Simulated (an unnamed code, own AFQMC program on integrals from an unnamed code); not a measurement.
# BNH₂ (triplet): AFQMC on the coupled-cluster ladder at scale of all distances = 2.413, cc-pVDZ, part 2 of 2

unnamed code, Gaussian basis, and an in-house AFQMC program on its integrals; all values are calculated; cc-pVDZ, frozen cores.

### 9 CCSDT(Q) on UHF

Input file in.yaml:

```yaml
crystal:
  periodic: [false, false, false]
  atoms:
    - {symbol: B, position_ang: [0.000000, 0.000000, 2.072400]}
    - {symbol: N, position_ang: [0.000000, 0.000000, -1.227271]}
    - {symbol: H, position_ang: [0.000000, -2.029212, -2.586811]}
    - {symbol: H, position_ang: [0.000000, 2.029212, -2.586811]}
basis:
  gaussian: {orbitals: cc-pVDZ}
magnetization: {spin_polarized: true, initial_magnetization: 2}
correlation: {method: ccsdt_q, electrons: outside_noble_gas}
```

On the command line:

```sh
> dft run in.yaml --threads 1 --pin off --events-out ev --progress --plain --max-ram 1382MiB
```

The log of the run (excerpt; [...] marks lines left out):

```text
Functional definition: HF
  name "HF"
  cite "Fock, Z. Phys. 61, 126 (1930) doi:10.1007/BF01340294"
  parent pbe
[...]
632 factors; integrals over basis functions are off by at most 1.6e-7 eV
[...]
mean field -2174.71578307 eV, -79.9193309526 hartree, gradient 1.7e-6 eV, S^2 3.947372; 34 other end points of the search recorded, 0 dependent functions left out
determinant -2174.71578307 eV, -79.9193309526 hartree, with singles and doubles -2178.77030585 eV, -80.0683319163 hartree
determinant -2174.71568660 eV, -79.9193274074 hartree, with singles and doubles -2178.77016609 eV, -80.0683267802 hartree
determinant -2174.62189238 eV, -79.9158805334 hartree, with singles and doubles -2178.67846002 eV, -80.0649566444 hartree
determinant -2174.57358986 eV, -79.9141054484 hartree, with singles and doubles -2178.59986089 eV, -80.0620681799 hartree
[...]
determinant -2174.62189238 eV, -79.9158805334 hartree, with singles and doubles -2178.69165304 eV, -80.0654414790 hartree
determinant -2174.57358986 eV, -79.9141054484 hartree, with singles and doubles -2178.60695995 eV, -80.0623290653 hartree
determinant -2174.57349774 eV, -79.9141020630 hartree, with no singles and doubles
determinant -2174.56415393 eV, -79.9137586843 hartree, with singles and doubles -2178.61818104 eV, -80.0627414327 hartree
2 core orbitals not correlated: weight in the atoms' cores, before any rotation towards them, 1.000 or more for the frozen orbitals, at most 0.000 for the correlated occupied ones
reference -2174.71578307 eV, -79.9193309526 hartree; 6, 4 occupied and 30, 32 virtual orbitals, 632 factors
second order -2.99074119 eV of doubles, -0.00000000 eV of singles
cycle   1  -3.68851715 eV  change   -7.0e-1 eV  update   7.1e-2
[...]
cycle  54  -4.20344969 eV  change   -5.0e-7 eV  update   2.5e-7
perturbative correction -0.00728479 eV, -0.0002677112 hartree
Total energy: -2178.92651756 eV, -80.0740725908 hartree
```

It took 83 s on 1 thread of Intel Xeon Platinum 8259CL at 2.50GHz (Skylake/Cascade Lake), shared host.

From the report: ⟨S²⟩ of the determinant 3.947 (pure triplet: 2.00); correlation -4.2107 eV; T1 0.032; largest double amplitude 0.24. The determinant of CCSDT(Q) (⟨S²⟩ 3.95) is far from a pure spin state, so its energy mixes those of several spin states; high orders of coupled cluster remove much of that, low ones don't.

### 10 Phaseless AFQMC, CISD trial on UHF

It reads the integrals that the CCSD(T) run on this determinant wrote.

On the command line:

```sh
> afqmc ham --method phaseless --trial cisd --walkers 60 --populations 1 --least-time 40 --time-step 0.005 --steps-per-block 50 --equilibration-blocks 40 --max-blocks 300 --target-error 0.00076 --factor-cut 1e-05 --start spin_pure --seed 3195 --release-times 0.24,0.51,0.99,1.62,2.4 --release-step 0.03 --release-every 4 --taylor-order 6
```

The log of the run:

```text
orbitals 36  electrons 6 4  factors 210 of 359
reference energy -79.91932795 Eh
CCSD correlation -0.14946305 Eh in 22 cycles, weight of the determinant in the CISD state 0.8942
energy of the start -80.050151 Eh
 block  time / (1/Eh)  mean weight  energy / Eh
     1     0.250  0.9994  -80.058072
     2     0.500  1.0031  -80.062927
     3     0.750  1.0022  -80.066395
     4     1.000  0.9969  -80.070311
     5     1.250  1.0005  -80.072314
     6     1.500  0.9980  -80.074934
     7     1.750  1.0007  -80.074917
     8     2.000  0.9997  -80.072098
     9     2.250  1.0011  -80.077048
    10     2.500  1.0002  -80.079435
    11     2.750  1.0001  -80.081931
    16     4.000  0.9995  -80.071852
    21     5.250  0.9996  -80.073878
    26     6.500  0.9991  -80.074554
    31     7.750  1.0009  -80.073882
    36     9.000  1.0007  -80.072267
    41    10.250  0.9985  -80.070634
    46    11.500  1.0003  -80.075914
    51    12.750  0.9996  -80.074797
    56    14.000  1.0019  -80.072487
    61    15.250  0.9904  -80.071290
    66    16.500  1.0009  -80.078436
    71    17.750  0.9989  -80.070903
    76    19.000  0.9990  -80.072360
    81    20.250  1.0016  -80.071336
    86    21.500  0.9993  -80.068951
    91    22.750  1.0004  -80.073000
    96    24.000  1.0008  -80.077673
   101    25.250  0.9953  -80.070295
   106    26.500  1.0008  -80.073084
   111    27.750  1.0006  -80.071415
   116    29.000  1.0021  -80.077885
   121    30.250  0.9992  -80.072731
   126    31.500  0.9999  -80.080419
   131    32.750  1.0019  -80.072424
   136    34.000  1.0019  -80.074020
   141    35.250  0.9994  -80.072514
   146    36.500  0.9993  -80.071856
   151    37.750  1.0018  -80.076368
   156    39.000  1.0031  -80.080041
   161    40.250  0.9988  -80.074445
   166    41.500  1.0011  -80.074538
   171    42.750  1.0006  -80.073776
   176    44.000  0.9996  -80.071041
   181    45.250  0.9993  -80.072300
   186    46.500  0.9988  -80.073855
   191    47.750  1.0005  -80.071372
   196    49.000  1.0001  -80.075019
blocks merged  error / Eh  count
     1  0.000231  160
     2  0.000279  80
     4  0.000343  40
     8  0.000355  20
    16  0.000313  10
released: time / (1/Eh)  energy / Eh  error  mean overlap
  0.24  -80.074602  0.000430  0.9993
  0.51  -80.074426  0.000431  1.0089
  0.99  -80.075377  0.000527  0.9740
  1.62  -80.075558  0.000678  0.9553
  2.40  -80.075509  0.000679  0.9449
energy -80.074117 +/- 0.000355 Eh
```

Energy -2178.9277 ± 0.0097 eV. Caveats: constraint bias not in the error.

### 11 Phaseless AFQMC, single-determinant trial on UHF

It reads the integrals that the CCSD(T) run on this determinant wrote.

On the command line:

```sh
> afqmc ham --method phaseless --trial hf --walkers 120 --populations 1 --least-time 40 --time-step 0.005 --steps-per-block 20 --equilibration-blocks 160 --max-blocks 600 --target-error 0.00228 --factor-cut 1e-05 --start spin_pure --seed 4271 --taylor-order 6
```

The log of the run:

```text
orbitals 36  electrons 6 4  factors 210 of 359
reference energy -79.91932795 Eh
CCSD correlation -0.14946305 Eh in 22 cycles, weight of the determinant in the CISD state 0.8942
energy of the start -79.927366 Eh
 block  time / (1/Eh)  mean weight  energy / Eh
     1     0.100  1.0036  -79.956443
     2     0.200  1.0006  -79.978672
     3     0.300  1.0011  -80.002406
     4     0.400  1.0019  -80.016987
     5     0.500  1.0011  -80.026128
     6     0.600  1.0000  -80.038988
     7     0.700  1.0021  -80.046235
     8     0.800  1.0003  -80.047752
     9     0.900  1.0008  -80.057981
    10     1.000  1.0004  -80.059007
    15     1.500  1.0004  -80.074881
    29     2.900  0.9990  -80.086804
    43     4.300  1.0009  -80.071675
    57     5.700  1.0003  -80.067225
    71     7.100  0.9997  -80.087268
    85     8.500  1.0010  -80.099646
    99     9.900  1.0011  -80.072113
   113    11.300  1.0007  -80.086049
   127    12.700  1.0001  -80.080295
   141    14.100  0.9993  -80.078323
   155    15.500  1.0012  -80.081849
   169    16.900  0.9997  -80.088836
   183    18.300  1.0004  -80.063162
   197    19.700  1.0002  -80.072681
   211    21.100  1.0000  -80.069817
   225    22.500  1.0001  -80.066280
   239    23.900  0.9995  -80.065764
   253    25.300  0.9999  -80.084688
   267    26.700  1.0001  -80.095056
   281    28.100  0.9987  -80.102363
   295    29.500  1.0019  -80.074029
   309    30.900  0.9998  -80.087557
   323    32.300  0.9993  -80.073773
   337    33.700  1.0006  -80.078024
   351    35.100  1.0003  -80.081333
   365    36.500  0.9990  -80.091266
   379    37.900  0.9988  -80.066832
   393    39.300  0.9996  -80.069014
   407    40.700  1.0017  -80.066488
   421    42.100  0.9999  -80.071794
   435    43.500  1.0003  -80.070593
   449    44.900  1.0002  -80.070203
   463    46.300  1.0000  -80.067626
   477    47.700  0.9987  -80.048247
   491    49.100  1.0011  -80.083422
   505    50.500  1.0018  -80.066724
   519    51.900  1.0002  -80.065112
   533    53.300  0.9996  -80.073152
   547    54.700  1.0014  -80.069035
blocks merged  error / Eh  count
     1  0.000594  400
     2  0.000791  200
     4  0.001010  100
     8  0.001265  50
    16  0.001490  25
    32  0.001726  12
energy -80.072115 +/- 0.001490 Eh
```

Hardware: 1 thread of Intel Xeon Platinum 8259CL at 2.50GHz (Skylake/Cascade Lake), shared host.

Energy -2178.8733 ± 0.0405 eV. The run doesn't count as converged. Caveats: constraint bias not in the error; halves of the run differ.

### 12 Phaseless AFQMC, single-determinant trial on ROHF

It reads the integrals that the CCSD(T) run on this determinant wrote.

Launched as before.

The log of the run:

```text
orbitals 36  electrons 6 4  factors 210 of 359
reference energy -79.60231788 Eh
CCSD correlation -0.46061618 Eh in 39 cycles, weight of the determinant in the CISD state 0.2159
energy of the start -79.602321 Eh
 block  time / (1/Eh)  mean weight  energy / Eh
     1     0.100  1.0037  -79.644771
     2     0.200  1.0017  -79.682359
     3     0.300  1.0026  -79.725683
     4     0.400  1.0022  -79.742536
     5     0.500  1.0015  -79.762158
     6     0.600  0.9999  -79.786875
     7     0.700  1.0021  -79.792331
     8     0.800  1.0010  -79.810597
     9     0.900  1.0003  -79.815521
    10     1.000  1.0002  -79.806667
    20     2.000  0.9984  -79.872757
    39     3.900  0.9992  -79.923752
    58     5.800  0.9998  -80.023373
    77     7.700  0.9991  -79.930855
    96     9.600  1.0015  -79.980392
   115    11.500  1.0004  -80.051145
   134    13.400  1.0011  -79.955760
   153    15.300  0.9996  -79.941910
   172    17.200  1.0005  -79.952165
   191    19.100  1.0003  -79.957268
   210    21.000  1.0015  -79.974628
   229    22.900  1.0012  -79.900158
   248    24.800  1.0022  -79.933841
   267    26.700  1.0006  -79.932205
   286    28.600  0.9986  -79.919042
   305    30.500  0.9997  -79.893925
   324    32.400  1.0004  -79.959266
   343    34.300  1.0002  -79.953607
   362    36.200  1.0013  -79.961536
   381    38.100  1.0024  -79.898020
   400    40.000  1.0011  -79.862577
   419    41.900  0.9997  -79.889668
   438    43.800  1.0023  -79.906343
   457    45.700  1.0010  -79.948239
   476    47.600  1.0028  -79.902952
   495    49.500  0.9964  -79.902202
   514    51.400  0.9992  -79.967390
   533    53.300  1.0001  -79.877463
   552    55.200  1.0007  -79.921206
   571    57.100  0.9970  -79.871684
   590    59.000  1.0000  -79.865698
   609    60.900  1.0003  -79.821749
   628    62.800  0.9987  -79.944118
   647    64.700  0.9985  -79.880075
   666    66.600  0.9987  -79.852268
   685    68.500  0.9987  -79.871868
   704    70.400  0.9974  -79.880509
   723    72.300  1.0005  -79.883002
   742    74.200  1.0017  -79.989268
blocks merged  error / Eh  count
     1  0.002042  600
     2  0.002658  300
     4  0.003460  150
     8  0.004313  75
    16  0.005520  37
    32  0.006142  18
    64  0.006727  9
energy -79.922091 +/- 0.006142 Eh
```

Energy -2174.7909 ± 0.1671 eV. The run doesn't count as converged. Caveats: constraint bias not in the error; halves of the run differ; error above the target; no end.

### 13 All levels side by side

On the UHF determinant, counted from CCSDT(Q) (a yardstick, not exact):

| level | energy (eV) | from CCSDT(Q) (kJ/mol) | statistical error (kJ/mol) |
| --- | --- | --- | --- |
| HF | -2174.7157 | +406.3 |  |
| MP2 | -2177.7064 | +117.7 |  |
| CCSD | -2178.7828 | +13.9 |  |
| CCSD(T) | -2178.8381 | +8.5 |  |
| CCSDT(Q) | -2178.9265 | 0.0 |  |
| Phaseless AFQMC, CISD trial, step 0.005, 60 walkers | -2178.9277 | -0.1 | 0.9 |

The functionals' totals stand on their own zeros and serve differences with other points: PBE -2180.651 eV; r2SCAN -2182.764 eV; PBE0 -2181.198 eV; B3LYP -2184.166 eV; wB97M-V -2182.797 eV; B2PLYP -2181.920 eV.

### 14 Results

What follows sums up all 2 parts.

| quantity | value |
| --- | --- |
| CCSD(T) on UHF from CCSDT(Q) | +8.5 kJ/mol |
| Phaseless AFQMC, CISD trial on UHF from CCSDT(Q) | -0.1 ± 0.9 kJ/mol |

On UHF the phaseless walk with the CISD trial lies -0.1 kJ/mol from CCSDT(Q), within three error bars. Error bars are statistical and leave out the constraint, the time step and what remains of the start.
